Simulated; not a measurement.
# Property card for PtPb

PtPb:
```
CELL_PARAMETERS angstrom
      4.32162     0.00000     0.00000
     -2.16081     3.74264     0.00000
      0.00000     0.00000     5.52128
ATOMIC_POSITIONS crystal
  Pt 0.00000 0.00000 0.50000
  Pt 0.00000 0.00000 0.00000
  Pb 0.33333 0.66667 0.25000
  Pb 0.66667 0.33333 0.75000
```

Space group P6_3/mmc (No. 194), NiAs type; conventional cell a = b = 4.322 Å, c = 5.521 Å, α = β = 90.00°, γ = 120.00°.

Method: plane-wave PAW r²SCAN. Structure relaxed to zero pressure with the same functional. Other levels are named where they apply.

**Cell and energy**

```json
{
  "volume_per_atom": "22.33 Å³",
  "density": "14.96 g/cm³",
  "Formation energy from the elements (no fitted shifts)": "-0.31 eV/atom"
}
```

**Electronic structure**

```json
{
 "electronic_character": "metallic (no gap)",
 "Density of states at the Fermi level": "0.48 states/eV per atom (mean over ±0.08 eV)"
}
```

Measured values beside these (the calculation is for a static lattice, so differences also hold thermal and zero-point effects unless the basis says static lattice):

| quantity | measured | r²SCAN | basis and source |
|---|---|---|---|
| ΔH_f (eV/atom) | -0.36 | -0.31 | room temperature; 298 K; phase assumed; as given in Amanda Wang, Ryan Kingsbury, Matthew McDermott et al., Scientific Reports (2021), doi:10.1038/s41598-021-94550-5 |

The workflow started from a Materials Project entry (that database holds measured and hypothetical structures alike); the Crystallography Open Database files this formula in space group No. 194, but the cells were not matched. Its standing as an ambient phase is unchecked. The r²SCAN relaxation kept the symmetry of its start; its stability against distortions is not shown here. The run is not spin-polarised. Axis ratios of metals converge slowly with the k-mesh, so a and c are less sure than the volume. The references are the lowest solids computed at this level, not always the standard phases. Scalar-relativistic: spin–orbit coupling is off unless named, which matters more the heavier the elements.

Potentials: the later of the program's two PAW sets.
